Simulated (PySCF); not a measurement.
**PN (phosphorus nitride) at revPBE/aug-cc-pVTZ**

Aim: the vertical ionisation energy of PN (phosphorus nitride) at revPBE/aug-cc-pVTZ, from 2 runs. 

The results are computed with PySCF 2.14.0.

4 further runs of the same task are left out: 4 set aside as unsound or not needed. Runs told in other sessions of the task aren't counted.

**What was measured.**

From NIST CCCBDB, for the gas: dipole moment 2.75 D.

How close the calculation comes is told below.

## 1. The structure to begin with

PN: 2 atoms, total charge 0, spin state singlet. SMILES: `N#P`. Geometry: the measured bond length.

Bond lengths: N1–P2 1.491 Å.

## 2. A single-point energy at revPBE/aug-cc-pVTZ

File run.py:

```python
from pyscf import gto, dft

molecule = gto.M(
    atom='''
N        0.000000       0.000000       0.000000
P        0.000000       0.000000       1.490866
''',
    charge=0,
    verbose=3,
    max_memory=1860,
    basis='aug-cc-pvtz',
)

mf = dft.RKS(molecule)
mf.xc = 'revpbe'
mf.conv_tol = 1e-10
mf.grids.level = 5
mf.kernel()
if not mf.converged:
    mf = mf.newton().run(mf.mo_coeff, mf.mo_occ)

energy = mf.e_tot
print(f'total energy: {energy:.8f} hartree')
```

Started as:

```sh
$ OMP_NUM_THREADS=1 python run.py
```

Log:

```text
converged SCF energy = -396.025221446643
total energy: -396.02522145 hartree
```

Wall time 6 s (1 thread of Arm Neoverse V2, shared host); peak memory 0.44 GiB.

## 3. The doublet cation

File run.py:

```python
from pyscf import gto, dft

mol = gto.M(
    atom='''
N      0.000000     0.000000     0.000000
P      0.000000     0.000000     1.490866
''',
    spin=1,
    max_memory=1860,
    verbose=4,
    charge=1,
    basis='aug-cc-pvtz',
)

ks = dft.UKS(mol, xc='revpbe')
ks.conv_tol = 1e-10
ks.grids.level = 5
ks.kernel()
if not ks.converged:
    ks = ks.newton().run(ks.mo_coeff, ks.mo_occ)

etot = ks.e_tot
print(f'total energy: {etot:.8f} hartree')
```

Started as:

```sh
$ OMP_NUM_THREADS=1 python run.py
```

Log:

```text
PySCF version 2.14.0

[INPUT] num. atoms = 2
[INPUT] num. electrons = 21
[INPUT] charge = 1
[INPUT] spin (= nelec alpha-beta = 2S) = 1
[INPUT] symmetry False subgroup None
[INPUT] Mole.unit = angstrom
[INPUT] Symbol           X                Y                Z      unit          X                Y                Z       unit  Magmom
[INPUT]  1 N      0.000000000000   0.000000000000   0.000000000000 AA    0.000000000000   0.000000000000   0.000000000000 Bohr   0.0
[INPUT]  2 P      0.000000000000   0.000000000000   1.490866000000 AA    0.000000000000   0.000000000000   2.817328428426 Bohr   0.0

nuclear repulsion = 37.2693502612576
number of shells = 26
number of NR pGTOs = 133
number of NR cGTOs = 96
basis = aug-cc-pvtz
ecp = {}

******** <class 'pyscf.dft.uks.UKS'> ********
method = UKS
initial guess = minao
damping factor = 0
level_shift factor = 0
DIIS = <class 'pyscf.scf.diis.CDIIS'>
diis_start_cycle = 1
diis_space = 8
diis_damp = 0
SCF conv_tol = 1e-10
SCF conv_tol_grad = None
SCF max_cycles = 50
direct_scf = True
direct_scf_tol = 1e-13
number electrons alpha = 11  beta = 10
XC library pyscf.dft.libxc version 7.0.0
    S. Lehtola, C. Steigemann, M. J.T. Oliveira, and M. A.L. Marques.,  SoftwareX 7, 1–5 (2018)
XC functionals = revpbe
    Y. Zhang and W. Yang.,  Phys. Rev. Lett. 80, 890 (1998)
    J. P. Perdew, K. Burke, and M. Ernzerhof.,  Phys. Rev. Lett. 77, 3865 (1996)
    J. P. Perdew, K. Burke, and M. Ernzerhof.,  Phys. Rev. Lett. 78, 1396 (1997)
radial grids:
    Treutler-Ahlrichs [JCP 102, 346 (1995); DOI:10.1063/1.469408] (M4) radial grids

becke partition: Becke, JCP 88, 2547 (1988); DOI:10.1063/1.454033
pruning grids: <function nwchem_prune>
grids dens level: 5
symmetrized grids: False
atomic radii adjust function: <function treutler_atomic_radii_adjust>
small_rho_cutoff = 0
Set gradient conv threshold to 1e-05
tot grids = 85704
init E= -396.102282638297
[... the frontier-level lines of each cycle are left out ...]


cycle= 1 E= -395.511181636035  delta_E= 0.591  |g|= 0.344  |ddm|= 0.905
cycle= 2 E= -394.164296532441  delta_E= 1.35  |g|= 1.46  |ddm|= 0.999
cycle= 3 E= -395.58530506114  delta_E= -1.42  |g|= 0.149  |ddm|= 0.818
cycle= 4 E= -395.594383227696  delta_E= -0.00908  |g|= 0.0141  |ddm|= 0.0774
cycle= 5 E= -395.594693938224  delta_E= -0.000311  |g|= 0.00819  |ddm|= 0.0314
cycle= 6 E= -395.594774166162  delta_E= -8.02e-05  |g|= 0.00328  |ddm|= 0.00995
cycle= 7 E= -395.594810112119  delta_E= -3.59e-05  |g|= 0.00212  |ddm|= 0.00996
cycle= 8 E= -395.59482043891  delta_E= -1.03e-05  |g|= 0.000628  |ddm|= 0.00588
cycle= 9 E= -395.594821666109  delta_E= -1.23e-06  |g|= 0.000389  |ddm|= 0.00283
cycle= 10 E= -395.594821754963  delta_E= -8.89e-08  |g|= 6.46e-05  |ddm|= 0.000246
cycle= 11 E= -395.594821757568  delta_E= -2.61e-09  |g|= 8.09e-06  |ddm|= 6.93e-05
cycle= 12 E= -395.59482175761  delta_E= -4.23e-11  |g|= 5.57e-07  |ddm|= 6.57e-06
Extra cycle  E= -395.594821757608  delta_E= 2.22e-12  |g|= 2.13e-06  |ddm|= 1.39e-06
converged SCF energy = -395.594821757608  <S^2> = 0.76729762  2S+1 = 2.0172235
total energy: -395.59482176 hartree
```

It took 11 s on 1 thread of Arm Neoverse V2, shared host; peak memory 0.46 GiB.

## 4. What came out

At revPBE/aug-cc-pVTZ:

```
                                          quantity          value
                          singlet PN: total energy  -396.02522 Eh
                         singlet PN: dipole moment         2.63 D
                           singlet PN: HOMO energy       -7.74 eV
                           singlet PN: LUMO energy       -3.33 eV
                         singlet PN: HOMO–LUMO gap        4.41 eV
                      doublet cation: total energy  -395.59482 Eh
doublet cation: HOMO energy (highest over α and β)      -16.66 eV
 doublet cation: LUMO energy (lowest over α and β)      -15.62 eV
                              doublet cation: ⟨S²⟩          0.767
vertical ionisation energy (to the doublet cation)      11.712 eV
```

**Reading.** The vertical ionisation energy comes to 11.71 eV (1130 kJ/mol). The negative HOMO energy of the first species, 7.74 eV, lies 3.97 eV below that difference. At revPBE/aug-cc-pVTZ: Experiment gives 2.75 D for the dipole moment (NIST CCCBDB), so the computed value is 0.12 D (4 %) too low.
